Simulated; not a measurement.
Task: Pt (fcc (Cu type), Fm-3m) is relaxed with PBE+D3(BJ) in a plane-wave PAW code. What lattice parameters of the conventional cell result?

Result: a = 3.928 Å.

Measured, for comparison: a (Å) 3.913 [static lattice; 0 K; as given in Daniel Mejia-Rodriguez, S. B. Trickey, Physical review. B. (2018), arXiv:1807.09216] against 3.928. The calculation is for a static lattice.

Symmetry was held in the PBE+D3(BJ) relaxation. No spin polarisation was allowed. The pairwise dispersion correction was not fitted to metals. Scalar-relativistic: spin–orbit coupling is off unless named, which matters more the heavier the elements.

Potentials: the earlier of the program's two PAW sets.
